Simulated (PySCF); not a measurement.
# HNO: electronic excitations at several levels of theory

Aim: compute the electronic excitations of HNO (`N=O`) at several levels, and see how far they spread and what each costs.

Computed with PySCF 2.14.0, with density-fitted response routines of our own, on a single molecule in the gas phase. Atoms count from 0, in the outputs and in this text.

**Experimental background.**

NIST CCCBDB Release 22 (SRD 101), experimental dipoles reports, for the gas: dipole moment 1.67 D.

How close the calculation comes is told below.

## 1. The starting structure

3 atoms, charge 0, multiplicity 1; geometry from: MMFF94s. The atoms were then displaced at random by about 0.03 Å, so the start is not that level's minimum.

Bonds of the start (Å): N0–O1 1.14, N0–H2 1.08.

## 2. Relaxing the molecule at PBE0-D3(BJ)/def2-SVP

The job: settings as JSON, then the geometry in Å.

```
{"job": {"xc": "PBE0", "basis": "def2-SVP", "d3": "d3bj", "grid": 1, "shake": 0.03, "kind": "geom"}, "charge": 0, "multiplicity": 1}
N     -0.021260     0.344990     0.012540
O      0.954900    -0.234900    -0.006470
H     -0.950040    -0.207300    -0.025960
```

On the command line:

```console
$ OMP_NUM_THREADS=1 python probes_run.py task.json out
```

The driver reads the jobs from task.json and runs them one after another.

What it wrote:

```text
step   0  E = -130.22010792  max force = 0.090605
step   1  E = -130.22556681  max force = 0.051278
step   2  E = -130.22787828  max force = 0.028596
step   3  E = -130.22835259  max force = 0.012267
step   4  E = -130.22851880  max force = 0.002637
step   5  E = -130.22852954  max force = 0.000895
step   6  E = -130.22853062  max force = 0.000197
optimisation converged
```

Wall time 2.2 s (1 thread of Arm Neoverse V1, shared host).

Step by step:

```csv
step,energy from step 0 (eV),largest force component (eV/Å)
0,0.0000,4.6591
1,-0.1485,2.6368
2,-0.2114,1.4705
3,-0.2243,0.6308
4,-0.2289,0.1356
5,-0.2292,0.0460
6,-0.2292,0.0101
```

Close pairs (by a distance rule), those that changed most:

```csv
bond,before (Å),after (Å),change (Å)
N0–O1,1.136,1.189,+0.053
N0–H2,1.081,1.071,-0.011
```

The end geometry stands in the next job.

```csv
at the end point,value
point group (found at 0.08 Å tolerance),Cs
"rotational constants (GHz, main isotopes)","554.7, 43.634, 40.452"
dipole moment (D),1.69
```

## 3. Ultraviolet spectrum: PBE0/6-31G*

The job: settings as JSON, then the geometry in Å.

```
{"job": {"kind": "uv", "xc": "PBE0", "basis": "6-31G*"}, "charge": 0, "multiplicity": 1}
N     -0.061666     0.400495     0.043377
O      0.942492    -0.232776    -0.020605
H     -0.897560    -0.263027    -0.043337
```

With the program's defaults for keys left out, this is: TDDFT PBE0/6-31G*, vertical, gas phase, core orbitals frozen in the response.

What it wrote:

```text
coarse grid: 2768 points
cycle   1  E = -130.2674497099  dE =  2.815e-01  |g| = 6.092e-01  |ddm| = 1.933e+00
cycle   2  E = -129.9945933259  dE =  2.729e-01  |g| = 1.341e+00  |ddm| = 1.155e+00
cycle   3  E = -130.3411993671  dE = -3.466e-01  |g| = 4.011e-02  |ddm| = 8.061e-01
cycle   4  E = -130.3415046882  dE = -3.053e-04  |g| = 1.380e-02  |ddm| = 4.878e-02
cycle   5  E = -130.3415393859  dE = -3.470e-05  |g| = 5.156e-03  |ddm| = 1.475e-02
cycle   6  E = -130.3415449255  dE = -5.540e-06  |g| = 1.028e-03  |ddm| = 5.060e-03
final grid: 27576 points
cycle   7  E = -130.3239466327  dE =  1.262e-05  |g| = 1.145e-02  |ddm| = 1.039e-02
cycle   8  E = -130.3238477221  dE =  9.891e-05  |g| = 2.574e-02  |ddm| = 2.011e-02
cycle   9  E = -130.3239714240  dE = -1.237e-04  |g| = 4.749e-04  |ddm| = 1.397e-02
cycle  10  E = -130.3239714759  dE = -5.191e-08  |g| = 7.578e-05  |ddm| = 5.200e-04
cycle  11  E = -130.3239714769  dE = -9.433e-10  |g| = 2.658e-05  |ddm| = 6.877e-05
converged SCF energy = -130.3239714769

Static polarisability (au): isotropic 10.029, principal 5.596 8.497 15.994

Singlet excitations
state   eV       nm        f      main configurations
  1   1.5861    781.7   0.00033   H->L 1.00
  2   7.6034    163.1   0.00296   H-1->L 0.99
  3   7.9140    156.7   0.14089   H->L+1 0.98
  4   9.8467    125.9   0.00395   H-3->L 0.99
  5  10.8153    114.6   0.19740   H-2->L 0.89
  6  12.9174     96.0   0.03138   H->L+2 0.97
  7  13.5527     91.5   0.08289   H-1->L+1 0.95
  8  13.5677     91.4   0.00878   H-2->L+1 0.99
  9  16.1726     76.7   0.25687   H-3->L+1 0.97
 10  16.5882     74.7   0.14447   H-4->L 0.97

Triplet excitations (Tamm-Dancoff, eV): 0.4869 5.6714 6.2239 6.4194
```

It took 0.78 s on 1 thread of Arm Neoverse V1, shared host.

Frontier orbitals and where they lie:

```csv
orbital,eV,atoms
HOMO−3,-14.96,"O1 59 %, N0 32 %, H2 10 %"
HOMO−2,-13.09,"O1 57 %, N0 43 %"
HOMO−1,-12.73,"O1 50 %, N0 50 %"
HOMO,-6.75,"O1 51 %, N0 38 %, H2 11 %"
LUMO,-2.40,"N0 57 %, O1 43 %"
LUMO+1,2.56,"H2 65 %, N0 31 %"
LUMO+2,8.41,"N0 69 %, O1 31 %"
```

With each of the 10 states as a Gaussian band of 0.4 eV half-width at 1/e, the curve within the window shown has maxima at 157 nm (ε 5,800), 115 nm (ε 7,900) L/(mol cm). Beyond the last state computed it falls off for lack of states. The curve at chosen wavelengths:

nm, ε (L/mol/cm) and a bar:
```
      100        237 ##########
      146        707 ##############################
      193          0 
      239          0 
      285          0 
      331          0 
      378          0 
      424          0 
      470          0 
      517          0 
      563          1 
      609          4 
      655          7 
      702         11 
      748         13 #
      794         13 #
      840         12 #
      887         11 
      933          9 
      979          7 
     1026          5 
     1072          4 
     1118          3 
     1164          2 
     1211          2 
     1257          1
```

Further results of this job:

```csv
property,computed,measured
dipole moment (D),1.65,1.67
polarisability (Å³),1.49,–
HOMO–LUMO gap (eV),4.35,–
−ε(HOMO) (eV),6.75,–
```

Measured: gas; NIST CCCBDB Release 22 (SRD 101), experimental dipoles.

## 4. Excited states and response: PBE0/def2-SVP

The job: settings as JSON, then the geometry in Å.

```
{"job": {"kind": "uv", "xc": "PBE0", "basis": "def2-SVP"}, "charge": 0, "multiplicity": 1}
N     -0.061666     0.400495     0.043377
O      0.942492    -0.232776    -0.020605
H     -0.897560    -0.263027    -0.043337
```

Level: TDDFT PBE0/def2-SVP, vertical, gas phase, core orbitals frozen in the response.

What it wrote:

```text
coarse grid: 2768 points
cycle   1  E = -130.1354656115  dE =  2.655e-01  |g| = 6.082e-01  |ddm| = 1.974e+00
cycle   2  E = -129.8661704546  dE =  2.693e-01  |g| = 1.330e+00  |ddm| = 1.174e+00
cycle   3  E = -130.2082637354  dE = -3.421e-01  |g| = 4.193e-02  |ddm| = 8.212e-01
cycle   4  E = -130.2085751631  dE = -3.114e-04  |g| = 1.250e-02  |ddm| = 4.817e-02
cycle   5  E = -130.2086022702  dE = -2.711e-05  |g| = 4.836e-03  |ddm| = 1.323e-02
cycle   6  E = -130.2086071107  dE = -4.840e-06  |g| = 9.891e-04  |ddm| = 4.655e-03
final grid: 27576 points
cycle   7  E = -130.2279938817  dE =  1.306e-05  |g| = 1.190e-02  |ddm| = 1.237e-02
cycle   8  E = -130.2278864341  dE =  1.074e-04  |g| = 2.675e-02  |ddm| = 2.176e-02
cycle   9  E = -130.2280204823  dE = -1.340e-04  |g| = 3.014e-04  |ddm| = 1.529e-02
cycle  10  E = -130.2280205035  dE = -2.121e-08  |g| = 9.269e-05  |ddm| = 4.166e-04
cycle  11  E = -130.2280205051  dE = -1.604e-09  |g| = 2.780e-05  |ddm| = 8.467e-05
cycle  12  E = -130.2280205053  dE = -1.484e-10  |g| = 2.247e-06  |ddm| = 2.102e-05
converged SCF energy = -130.2280205053

Static polarisability (au): isotropic 9.968, principal 5.767 8.253 15.883

Singlet excitations
state   eV       nm        f      main configurations
  1   1.5195    816.0   0.00037   H->L 1.00
  2   7.1609    173.1   0.11284   H->L+1 0.99
  3   7.5511    164.2   0.00287   H-1->L 0.99
  4   9.7698    126.9   0.00539   H-3->L 0.99
  5  10.8167    114.6   0.18830   H-2->L 0.88
  6  12.9670     95.6   0.06628   H-1->L+1 0.93
  7  13.0745     94.8   0.01299   H-2->L+1 0.99
  8  13.3166     93.1   0.04405   H->L+2 0.94
  9  15.4111     80.5   0.18719   H-3->L+1 0.97
 10  16.1566     76.7   0.14596   H-4->L 0.98

Triplet excitations (Tamm-Dancoff, eV): 0.4058 5.6386 5.9969 6.1694
```

Run time: 0.83 s. Hardware: 1 thread of Arm Neoverse V1, shared host.

Key values: HOMO -6.79 eV, LUMO -2.49 eV; lowest singlet 1.52 eV.

## 5. Ultraviolet spectrum: PBE0/def2-TZVP

The job: settings as JSON, then the geometry in Å.

```
{"job": {"kind": "uv", "xc": "PBE0", "basis": "def2-TZVP"}, "charge": 0, "multiplicity": 1}
N     -0.061666     0.400495     0.043377
O      0.942492    -0.232776    -0.020605
H     -0.897560    -0.263027    -0.043337
```

Method: TDDFT PBE0/def2-TZVP, vertical, gas phase, core orbitals frozen in the response.

What it wrote:

```text
coarse grid: 2768 points
cycle   1  E = -130.3194031706  dE =  2.716e-01  |g| = 6.042e-01  |ddm| = 1.500e+00
cycle   2  E = -130.0526029767  dE =  2.668e-01  |g| = 1.357e+00  |ddm| = 8.877e-01
cycle   3  E = -130.3873426797  dE = -3.347e-01  |g| = 4.757e-02  |ddm| = 6.097e-01
cycle   4  E = -130.3877136844  dE = -3.710e-04  |g| = 1.317e-02  |ddm| = 4.370e-02
cycle   5  E = -130.3877411378  dE = -2.745e-05  |g| = 4.682e-03  |ddm| = 1.079e-02
cycle   6  E = -130.3877452719  dE = -4.134e-06  |g| = 1.085e-03  |ddm| = 4.052e-03
final grid: 27576 points
cycle   7  E = -130.3856245669  dE =  5.740e-06  |g| = 1.222e-02  |ddm| = 1.231e-02
cycle   8  E = -130.3855159366  dE =  1.086e-04  |g| = 2.769e-02  |ddm| = 1.584e-02
cycle   9  E = -130.3856500288  dE = -1.341e-04  |g| = 5.588e-04  |ddm| = 1.131e-02
cycle  10  E = -130.3856500899  dE = -6.113e-08  |g| = 1.620e-04  |ddm| = 5.469e-04
cycle  11  E = -130.3856500951  dE = -5.211e-09  |g| = 3.072e-05  |ddm| = 1.543e-04
cycle  12  E = -130.3856500953  dE = -1.726e-10  |g| = 3.397e-06  |ddm| = 1.813e-05
converged SCF energy = -130.3856500953

Static polarisability (au): isotropic 12.211, principal 7.721 10.824 18.089

Singlet excitations
state   eV       nm        f      main configurations
  1   1.5683    790.6   0.00033   H->L 1.00
  2   6.7382    184.0   0.10288   H->L+1 0.99
  3   7.5618    164.0   0.00269   H-1->L 0.99
  4   9.7533    127.1   0.00284   H-3->L 0.99
  5  10.2774    120.6   0.03270   H->L+2 0.78, H-2->L 0.20
  6  10.5551    117.5   0.18115   H-2->L 0.70, H->L+2 0.22
  7  12.5938     98.4   0.07290   H-1->L+1 0.96
  8  12.6893     97.7   0.01749   H-2->L+1 0.99
  9  13.6254     91.0   0.00486   H->L+4 1.00
 10  13.6837     90.6   0.05738   H->L+3 0.91

Triplet excitations (Tamm-Dancoff, eV): 0.4963 5.6273 5.7891 6.2140
```

It took 1.5 s on 1 thread of Arm Neoverse V1, shared host; peak memory 0.27 GiB.

This run: HOMO -7.05 eV, LUMO -2.73 eV; lowest singlet 1.57 eV.

## 6. TDDFT and polarisability: PBE0/aug-cc-pVDZ

The job: settings as JSON, then the geometry in Å.

```
{"job": {"kind": "uv", "xc": "PBE0", "basis": "aug-cc-pVDZ"}, "charge": 0, "multiplicity": 1}
N     -0.061666     0.400495     0.043377
O      0.942492    -0.232776    -0.020605
H     -0.897560    -0.263027    -0.043337
```

Method: TDDFT PBE0/aug-cc-pVDZ, vertical, gas phase, core orbitals frozen in the response.

What it wrote:

```text
coarse grid: 2768 points
cycle   1  E = -130.2867971050  dE =  2.759e-01  |g| = 5.703e-01  |ddm| = 3.056e+00
cycle   2  E = -130.0331587286  dE =  2.536e-01  |g| = 1.291e+00  |ddm| = 1.737e+00
cycle   3  E = -130.3513494489  dE = -3.182e-01  |g| = 4.257e-02  |ddm| = 1.218e+00
cycle   4  E = -130.3516783351  dE = -3.289e-04  |g| = 1.051e-02  |ddm| = 5.290e-02
cycle   5  E = -130.3516976489  dE = -1.931e-05  |g| = 1.976e-03  |ddm| = 9.787e-03
cycle   6  E = -130.3516983903  dE = -7.414e-07  |g| = 4.871e-04  |ddm| = 2.050e-03
final grid: 27576 points
cycle   7  E = -130.3542440658  dE =  8.151e-06  |g| = 1.011e-02  |ddm| = 2.776e-02
cycle   8  E = -130.3541639608  dE =  8.011e-05  |g| = 2.312e-02  |ddm| = 3.083e-02
cycle   9  E = -130.3542630667  dE = -9.911e-05  |g| = 5.030e-04  |ddm| = 2.129e-02
cycle  10  E = -130.3542631265  dE = -5.974e-08  |g| = 6.786e-05  |ddm| = 9.011e-04
cycle  11  E = -130.3542631273  dE = -7.911e-10  |g| = 2.987e-05  |ddm| = 1.136e-04
converged SCF energy = -130.3542631273

Static polarisability (au): isotropic 14.431, principal 9.939 13.559 19.795

Singlet excitations
state   eV       nm        f      main configurations
  1   1.5402    805.0   0.00025   H->L 1.00
  2   5.6850    218.1   0.04468   H->L+1 0.99
  3   7.3535    168.6   0.02226   H->L+2 0.99
  4   7.5532    164.1   0.00204   H-1->L 0.99
  5   8.1257    152.6   0.00230   H->L+4 0.99
  6   8.1704    151.7   0.06911   H->L+3 0.97
  7   9.1088    136.1   0.04031   H->L+5 0.93
  8   9.7564    127.1   0.00210   H-3->L 0.98
  9   9.9220    125.0   0.00622   H->L+6 0.98
 10  10.2830    120.6   0.08167   H-2->L 0.58, H->L+7 0.32

Triplet excitations (Tamm-Dancoff, eV): 0.4825 5.2387 5.6490 6.2028
```

Run time: 1.2 s. Hardware: 1 thread of Arm Neoverse V1, shared host; peak memory 0.27 GiB.

Key values: HOMO -7.10 eV, LUMO -2.85 eV; lowest singlet 1.54 eV.

## 7. TDDFT and polarisability: PBE0/aug-cc-pVTZ

The job: settings as JSON, then the geometry in Å.

```
{"job": {"kind": "uv", "xc": "PBE0", "basis": "aug-cc-pVTZ"}, "charge": 0, "multiplicity": 1}
N     -0.061666     0.400495     0.043377
O      0.942492    -0.232776    -0.020605
H     -0.897560    -0.263027    -0.043337
```

Method: TDDFT PBE0/aug-cc-pVTZ, vertical, gas phase, core orbitals frozen in the response.

What it wrote:

```text
coarse grid: 2768 points
cycle   1  E = -130.3190580670  dE =  2.705e-01  |g| = 6.045e-01  |ddm| = 3.151e+00
cycle   2  E = -130.0479515271  dE =  2.711e-01  |g| = 1.368e+00  |ddm| = 1.689e+00
cycle   3  E = -130.3866420785  dE = -3.387e-01  |g| = 4.901e-02  |ddm| = 1.200e+00
cycle   4  E = -130.3870268840  dE = -3.848e-04  |g| = 1.237e-02  |ddm| = 6.510e-02
cycle   5  E = -130.3870514079  dE = -2.452e-05  |g| = 3.249e-03  |ddm| = 1.426e-02
cycle   6  E = -130.3870532962  dE = -1.888e-06  |g| = 1.059e-03  |ddm| = 4.172e-03
final grid: 27576 points
cycle   7  E = -130.3828096481  dE =  5.548e-06  |g| = 1.249e-02  |ddm| = 4.122e-02
cycle   8  E = -130.3826961295  dE =  1.135e-04  |g| = 2.838e-02  |ddm| = 3.582e-02
cycle   9  E = -130.3828359694  dE = -1.398e-04  |g| = 6.568e-04  |ddm| = 2.490e-02
cycle  10  E = -130.3828360566  dE = -8.720e-08  |g| = 1.551e-04  |ddm| = 9.986e-04
cycle  11  E = -130.3828360614  dE = -4.751e-09  |g| = 3.206e-05  |ddm| = 2.308e-04
cycle  12  E = -130.3828360616  dE = -1.928e-10  |g| = 3.199e-06  |ddm| = 3.212e-05
converged SCF energy = -130.3828360616

Static polarisability (au): isotropic 14.873, principal 10.483 13.975 20.160

Singlet excitations
state   eV       nm        f      main configurations
  1   1.5616    794.0   0.00024   H->L 1.00
  2   5.7027    217.4   0.04226   H->L+1 0.98
  3   7.2071    172.0   0.02290   H->L+2 0.99
  4   7.5494    164.2   0.00182   H-1->L 0.99
  5   7.7892    159.2   0.05595   H->L+3 0.96
  6   7.8028    158.9   0.00176   H->L+4 0.99
  7   8.5965    144.2   0.03598   H->L+5 0.94
  8   9.3968    131.9   0.00358   H->L+6 0.98
  9   9.7236    127.5   0.00188   H-3->L 0.93
 10   9.8440    125.9   0.02293   H->L+7 0.79, H-2->L 0.17

Triplet excitations (Tamm-Dancoff, eV): 0.5047 5.2618 5.6268 6.2057
```

It took 2.5 s on 1 thread of Arm Neoverse V1, shared host; peak memory 0.33 GiB.

Key values: HOMO -7.13 eV, LUMO -2.84 eV; lowest singlet 1.56 eV.

## 8. Ultraviolet spectrum: PBE0/def2-TZVPD

The job: settings as JSON, then the geometry in Å.

```
{"job": {"kind": "uv", "xc": "PBE0", "basis": "def2-TZVPD"}, "charge": 0, "multiplicity": 1}
N     -0.061666     0.400495     0.043377
O      0.942492    -0.232776    -0.020605
H     -0.897560    -0.263027    -0.043337
```

Method: TDDFT PBE0/def2-TZVPD, vertical, gas phase, core orbitals frozen in the response.

What it wrote:

```text
coarse grid: 2768 points
cycle   1  E = -130.3203905392  dE =  2.717e-01  |g| = 6.058e-01  |ddm| = 1.420e+00
cycle   2  E = -130.0461031812  dE =  2.743e-01  |g| = 1.371e+00  |ddm| = 8.387e-01
cycle   3  E = -130.3886199114  dE = -3.425e-01  |g| = 4.836e-02  |ddm| = 5.744e-01
cycle   4  E = -130.3890059188  dE = -3.860e-04  |g| = 1.257e-02  |ddm| = 4.310e-02
cycle   5  E = -130.3890313876  dE = -2.547e-05  |g| = 3.827e-03  |ddm| = 9.958e-03
cycle   6  E = -130.3890341165  dE = -2.729e-06  |g| = 1.101e-03  |ddm| = 3.041e-03
final grid: 27576 points
cycle   7  E = -130.3869092541  dE =  5.523e-06  |g| = 1.220e-02  |ddm| = 1.830e-02
cycle   8  E = -130.3867995814  dE =  1.097e-04  |g| = 2.777e-02  |ddm| = 1.571e-02
cycle   9  E = -130.3869346287  dE = -1.350e-04  |g| = 6.373e-04  |ddm| = 1.106e-02
cycle  10  E = -130.3869347098  dE = -8.112e-08  |g| = 1.633e-04  |ddm| = 6.141e-04
cycle  11  E = -130.3869347152  dE = -5.349e-09  |g| = 3.193e-05  |ddm| = 1.441e-04
cycle  12  E = -130.3869347154  dE = -1.887e-10  |g| = 3.515e-06  |ddm| = 1.742e-05
converged SCF energy = -130.3869347154

Static polarisability (au): isotropic 14.772, principal 10.487 13.826 20.003

Singlet excitations
state   eV       nm        f      main configurations
  1   1.5617    793.9   0.00024   H->L 1.00
  2   6.1369    202.0   0.05955   H->L+1 0.99
  3   7.5495    164.2   0.00183   H-1->L 0.98
  4   7.5943    163.3   0.03039   H->L+2 0.98
  5   7.9042    156.9   0.00087   H->L+3 0.99
  6   8.0873    153.3   0.04925   H->L+4 0.98
  7   9.2148    134.5   0.00025   H->L+5 0.97
  8   9.7383    127.3   0.00210   H-3->L 0.99
  9   9.9444    124.7   0.01388   H->L+6 0.82, H-2->L 0.15
 10  10.3776    119.5   0.01208   H->L+7 0.99

Triplet excitations (Tamm-Dancoff, eV): 0.4990 5.5153 5.6274 6.1990
```

Wall time 1.7 s (1 thread of Arm Neoverse V1, shared host); peak memory 0.33 GiB.

Key values: HOMO -7.11 eV, LUMO -2.81 eV; lowest singlet 1.56 eV.

## 9. TDDFT and polarisability: PBE0/6-31+G*

The job: settings as JSON, then the geometry in Å.

```
{"job": {"kind": "uv", "xc": "PBE0", "basis": "6-31+G*"}, "charge": 0, "multiplicity": 1}
N     -0.061666     0.400495     0.043377
O      0.942492    -0.232776    -0.020605
H     -0.897560    -0.263027    -0.043337
```

With the program's defaults for keys left out, this is: TDDFT PBE0/6-31+G*, vertical, gas phase, core orbitals frozen in the response.

What it wrote:

```text
coarse grid: 2768 points
cycle   1  E = -130.2848678837  dE =  2.789e-01  |g| = 5.664e-01  |ddm| = 1.813e+00
cycle   2  E = -130.0379572578  dE =  2.469e-01  |g| = 1.275e+00  |ddm| = 1.191e+00
cycle   3  E = -130.3495860924  dE = -3.116e-01  |g| = 3.966e-02  |ddm| = 7.980e-01
cycle   4  E = -130.3498833008  dE = -2.972e-04  |g| = 9.365e-03  |ddm| = 3.848e-02
cycle   5  E = -130.3498985546  dE = -1.525e-05  |g| = 1.890e-03  |ddm| = 6.427e-03
cycle   6  E = -130.3498991948  dE = -6.402e-07  |g| = 6.738e-04  |ddm| = 1.385e-03
final grid: 27576 points
cycle   7  E = -130.3323077719  dE =  9.504e-06  |g| = 1.048e-02  |ddm| = 1.173e-02
cycle   8  E = -130.3322210707  dE =  8.670e-05  |g| = 2.401e-02  |ddm| = 1.901e-02
cycle   9  E = -130.3323284092  dE = -1.073e-04  |g| = 3.504e-04  |ddm| = 1.347e-02
cycle  10  E = -130.3323284374  dE = -2.817e-08  |g| = 8.561e-05  |ddm| = 4.465e-04
cycle  11  E = -130.3323284388  dE = -1.384e-09  |g| = 2.855e-05  |ddm| = 8.751e-05
cycle  12  E = -130.3323284389  dE = -1.542e-10  |g| = 1.321e-06  |ddm| = 2.088e-05
converged SCF energy = -130.3323284389

Static polarisability (au): isotropic 12.108, principal 7.400 11.106 17.818

Singlet excitations
state   eV       nm        f      main configurations
  1   1.5835    783.0   0.00044   H->L 1.00
  2   6.4057    193.6   0.04741   H->L+1 0.99
  3   7.5684    163.8   0.00323   H-1->L 0.99
  4   7.8261    158.4   0.02780   H->L+2 0.99
  5   8.5136    145.6   0.00277   H->L+3 1.00
  6   8.6881    142.7   0.08730   H->L+4 0.97
  7   9.7993    126.5   0.00395   H-3->L 0.99
  8  10.3826    119.4   0.09362   H-2->L 0.59, H->L+5 0.29
  9  10.6778    116.1   0.06049   H->L+5 0.66, H-2->L 0.19, H->L+6 0.13
 10  11.5738    107.1   0.00000   H->L+8 0.99

Triplet excitations (Tamm-Dancoff, eV): 0.5158 5.6610 5.8066 6.2038
```

It took 0.93 s on 1 thread of Arm Neoverse V1, shared host; peak memory 0.33 GiB.

Key values: HOMO -7.14 eV, LUMO -2.85 eV; lowest singlet 1.58 eV.

## 10. Run by run: electronic excitations

Excitations and ground-state properties, with basis size and wall time:

```csv
run,lowest singlet (eV),brightest (eV),f,gap (eV),α (Å³),μ (D),functions,time
PBE0/6-31G*,1.59,16.17,0.257,4.35,1.49,1.65,30,0.78 s
PBE0/def2-SVP,1.52,10.82,0.188,4.30,1.48,1.69,33,0.83 s
PBE0/def2-TZVP,1.57,10.56,0.181,4.32,1.81,1.66,68,1.5 s
PBE0/aug-cc-pVDZ,1.54,10.28,0.082,4.25,2.14,1.62,55,1.2 s
PBE0/aug-cc-pVTZ,1.56,7.79,0.056,4.29,2.20,1.62,115,2.5 s
PBE0/def2-TZVPD,1.56,6.14,0.060,4.30,2.19,1.61,86,1.7 s
PBE0/6-31+G*,1.58,10.38,0.094,4.29,1.79,1.78,38,0.93 s
```

Measured dipole: 1.67 D (gas; NIST CCCBDB Release 22 (SRD 101), experimental dipoles).

## 11. What came out

| quantity | value |
| --- | --- |
| point group | Cs |
| rotational constants (main isotopes) | 554.71, 43.63, 40.45 GHz |
| lowest singlet (PBE0/6-31G*) | 1.59 eV (782 nm), f = 0.000 |
| brightest single state of those computed | state 9, 16.17 eV, f = 0.257 |
| lowest triplet | 0.49 eV |
| range of the lowest singlet | 1.52 to 1.59 eV |

**Reading.** Single values in the summary come from the first run of each kind that ended normally (PBE0/6-31G*), which need not be the best level. The start was shaken at random, so part of the energy gained undoes that. The optimisation took 6 steps and gained 0.229 eV; among the close pairs (by a distance rule), N0–O1 changed most, from 1.136 to 1.189 Å. The first singlet state (HOMO→LUMO 1.00) lies at 1.59 eV and is dark; of the 10 states computed, the strongest absorption comes from state 9 at 16.17 eV (the last state computed is bright too, and its partners may lie past the list). The lowest triplet lies 1.10 eV below the lowest singlet (triplets in Tamm-Dancoff, singlets in full TDDFT). States above −ε(HOMO) lie where TDDFT describes them poorly and they hang on the basis; the brightest is among them. The basis of PBE0/6-31G* has no diffuse functions, so Rydberg states are missing and the high states are unreliable. The dipole moment, 1.65 D, compares with 1.67 D measured. The lowest singlet runs from 1.52 eV (PBE0/def2-SVP) to 1.59 eV (PBE0/6-31G*), while the orbital gap spans 4.25 to 4.35 eV. The lowest state need not be the same one in every run. The runs solved for a few states only, so the brightest column depends on that window. For the measured dipole, PBE0/def2-TZVP misses least (0.01 D, 1.5 s) and PBE0/6-31+G* most (0.11 D, 0.93 s); the quickest, PBE0/6-31G*, misses by 0.02 D in 0.78 s. One molecule ranks no method: errors cancel, and vibration and temperature are missing from all runs.
